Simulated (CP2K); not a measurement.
**C3H3NO (SMILES c1cocn1) at PM3**

Aim: the energy change on altering one bond length of C3H3NO at PM3, from 2 runs. 

The results are computed with CP2K 2026.2.

2 further runs of the same task are left out: 2 set aside as unsound or not needed.

**Experimental background.**

NIST CCCBDB quotes, for the gas: dipole moment 1.5 D.

How close the calculation comes is told below.

### 1 Starting point

C3H3NO: 8 atoms, total charge 0, spin state singlet. SMILES: `c1cocn1`. Geometry: relaxed at PBE0-D4/def2-TZVP.

Bond lengths: C1–C2 1.348 Å, C2–O3 1.358 Å, O3–C4 1.344 Å, C1–N5 1.382 Å, C4–N5 1.285 Å, C1–H6 1.078 Å, C2–H7 1.076 Å, C4–H8 1.079 Å. Some angles: C1–C2–O3 107.9°, C2–C1–N5 109.0°, C2–O3–C4 104.3°, O3–C4–N5 114.7°, C1–N5–C4 104.2°, C1–C2–H7 135.2°, O3–C2–H7 117.0°, C2–C1–H6 129.0°, N5–C1–H6 122.1°, O3–C4–H8 116.9°.

### 2 The energy at PM3

File mol.inp:

```
&GLOBAL
  PROJECT_NAME mol
  RUN_TYPE ENERGY
  PRINT_LEVEL MEDIUM
&END

&FORCE_EVAL
  METHOD QUICKSTEP
  &DFT
    &QS
      METHOD PM3
      EPS_DEFAULT 1.0E-10
      &SE
        &COULOMB
          CUTOFF [angstrom] 50
          RC_RANGE [angstrom] 0
        &END
        &EXCHANGE
          CUTOFF [angstrom] 50
          RC_RANGE [angstrom] 0
        &END
      &END
    &END
    &POISSON
      PERIODIC NONE
      POISSON_SOLVER ANALYTIC
    &END
    &SCF
      SCF_GUESS ATOMIC
      EPS_SCF 1.0E-06
      MAX_SCF 100
      ADDED_MOS 2
      &DIAGONALIZATION
        ALGORITHM STANDARD
      &END
      &MIXING
        METHOD DIRECT_P_MIXING
        ALPHA 0.4
      &END
    &END
    &PRINT
      &MOMENTS
        PERIODIC F
        REFERENCE COM
        MAX_MOMENT 1
      &END
      &MO ON
        ENERGIES T
        OCCUPATION_NUMBERS T
        NDIGITS 6
        &EACH
          QS_SCF 0
        &END
        ADD_LAST NUMERIC
      &END
      &HIRSHFELD OFF
      &END
    &END
  &END
  &SUBSYS
    &CELL
      ABC 15.4 15.7 13.5
      PERIODIC NONE
    &END
    &COORD
      C     -0.061900     0.929600     0.395600
      C      1.003400     0.196300     0.014100
      O      0.543600    -0.991000    -0.459600
      C     -0.792200    -0.904500    -0.335200
      N     -1.214100     0.202900     0.162800
      H     -0.086300     1.920900     0.818200
      H      2.069100     0.345200     0.007300
      H     -1.369200    -1.756600    -0.659100
    &END
    &TOPOLOGY
      &CENTER_COORDINATES
      &END
    &END
  &END
&END
```

The run is started by

```sh
$ OMP_NUM_THREADS=1 cp2k.psmp mol.inp > mol.out
```

Log:

```text
CP2K| version string:                                       CP2K version 2026.2
[...]
 GLOBAL| Method name                                                        CP2K
[...]
 GLOBAL| Run type                                                         ENERGY
[...]
                             - Atoms:                                          8
[...]
                             - Spherical basis functions:                     23
[...]
 Number of electrons:                                                         26
[...]
     1 P_Mix/Diag. 0.40E+00    0.0     0.73701391       -24.2414569159 -2.42E+01
[...]
    16 DIIS/Diag.  0.26E-06    0.0     0.00000064       -31.4625256871 -1.27E-11
  *** SCF run converged in    16 steps ***
  Core-core repulsion energy [eV]:                           1929.75729120857090
  Core Hamiltonian energy [eV]:                             -1353.90811423325431
  Two-electron integral energy [eV]:                        -2863.97608108977602
  Electronic energy [eV]:                                   -2785.89615477814232
  Total energy [eV]:                                         -856.13886356957130
  Atomic reference energy [eV]:                               856.35810456981153
  Heat of formation [kcal/mol]:                                 5.05581797332319
[...]
 SE_DIPOLE| Moment [Debye]         -1.63598804       0.50414802       0.32156429
 SE_DIPOLE| Derivative [a.u.]       0.00000000       0.00000000       0.00000000
 ENERGY| Total FORCE_EVAL ( QS ) energy [hartree]            -31.462525687141550
[...]
```

Wall time 0.26 s (1 thread of Arm Neoverse V1, shared host).

### 3 The distorted shape at the same level

File calc.inp:

```
&GLOBAL
  PROJECT calc
  RUN_TYPE ENERGY
  PRINT_LEVEL MEDIUM
&END
&FORCE_EVAL
  METHOD QUICKSTEP
  &DFT
    &QS
      METHOD PM3
      EPS_DEFAULT 1.0E-10
      &SE
        &COULOMB
          CUTOFF [angstrom] 50
          RC_RANGE [angstrom] 0
        &END
        &EXCHANGE
          CUTOFF [angstrom] 50
          RC_RANGE [angstrom] 0
        &END
      &END
    &END
    &POISSON
      PERIODIC NONE
      POISSON_SOLVER ANALYTIC
    &END
    &SCF
      SCF_GUESS ATOMIC
      EPS_SCF 1.0E-06
      MAX_SCF 100
      ADDED_MOS 2
      &DIAGONALIZATION
        ALGORITHM STANDARD
      &END
      &MIXING
        METHOD DIRECT_P_MIXING
        ALPHA 0.4
      &END
    &END
    &PRINT
      &MOMENTS
        PERIODIC F
        REFERENCE COM
        MAX_MOMENT 1
      &END
      &MO ON
        ENERGIES T
        OCCUPATION_NUMBERS T
        NDIGITS 6
        &EACH
          QS_SCF 0
        &END
        ADD_LAST NUMERIC
      &END
      &HIRSHFELD OFF
      &END
    &END
  &END
  &SUBSYS
    &CELL
      ABC 15.4 16.5 13.8
      PERIODIC NONE
    &END
    &COORD
      C     -0.042380     0.136573     0.057526
      C      1.022920    -0.596727    -0.323974
      O      0.563120    -1.784027    -0.797674
      C     -0.772680    -1.697527    -0.673274
      N     -1.194580    -0.590127    -0.175274
      H     -0.086300     1.920900     0.818200
      H      2.088620    -0.447827    -0.330774
      H     -1.349680    -2.549627    -0.997174
    &END
    &TOPOLOGY
      &CENTER_COORDINATES
      &END
    &END
  &END
&END
```

The run is started by

```sh
$ OMP_NUM_THREADS=1 cp2k.psmp calc.inp > calc.out
```

Log:

```text
CP2K| version string:                                       CP2K version 2026.2
[...]
 GLOBAL| Method name                                                        CP2K
[...]
 GLOBAL| Run type                                                         ENERGY
[...]
                             - Atoms:                                          8
[...]
                             - Spherical basis functions:                     23
[...]
 Number of electrons:                                                         26
[...]
     1 P_Mix/Diag. 0.40E+00    0.0     0.73639960       -24.3777753626 -2.44E+01
[...]
    16 DIIS/Diag.  0.25E-06    0.0     0.00000063       -31.3083592006 -8.62E-12
  *** SCF run converged in    16 steps ***
  Core-core repulsion energy [eV]:                           1893.13199539264292
  Core Hamiltonian energy [eV]:                             -1348.92432413375877
  Two-electron integral energy [eV]:                        -2792.30290277334780
  Electronic energy [eV]:                                   -2745.07577552043267
  Total energy [eV]:                                         -851.94378012778975
  Atomic reference energy [eV]:                               856.35810456981153
  Heat of formation [kcal/mol]:                               101.79674800610121
[...]
 SE_DIPOLE| Moment [Debye]         -1.48882377      -0.23715919      -0.00294279
 SE_DIPOLE| Derivative [a.u.]       0.00000000       0.00000000       0.00000000
 ENERGY| Total FORCE_EVAL ( QS ) energy [hartree]            -31.308359200648404
[...]
```

Run time: 0.26 s. Hardware: 1 thread of Arm Neoverse V1, shared host.

### 4 What came out

At PM3:

```
                                                         quantity           value
                                        first shape: total energy    -31.46253 Eh
                                       first shape: dipole moment          1.74 D
                                         first shape: HOMO energy       -10.18 eV
                                         first shape: LUMO energy         0.31 eV
                                       first shape: HOMO–LUMO gap        10.49 eV
                                   first shape: heat of formation    5.1 kcal/mol
                                    distorted shape: total energy    -31.30836 Eh
                                   distorted shape: dipole moment          1.51 D
                                     distorted shape: HOMO energy        -9.94 eV
                                     distorted shape: LUMO energy        -0.78 eV
                                   distorted shape: HOMO–LUMO gap         9.16 eV
                               distorted shape: heat of formation  101.8 kcal/mol
energy change with the C1–H6 bond stretched from 1.078 to 1.940 Å        4.195 eV
```

What this shows: One bond (distorted shape) is far stretched, which a spin-restricted single reference describes badly. With the C1–H6 bond stretched from 1.078 to 1.940 Å the energy rises by 4.20 eV (97 kcal/mol). The first shape isn't relaxed at this level, so the change isn't measured from a minimum. A restricted reference can't describe the breaking bond well at this length. Experiment gives 1.50 D for the dipole moment (NIST CCCBDB), so the computed value is 0.24 D (16 %) too high.
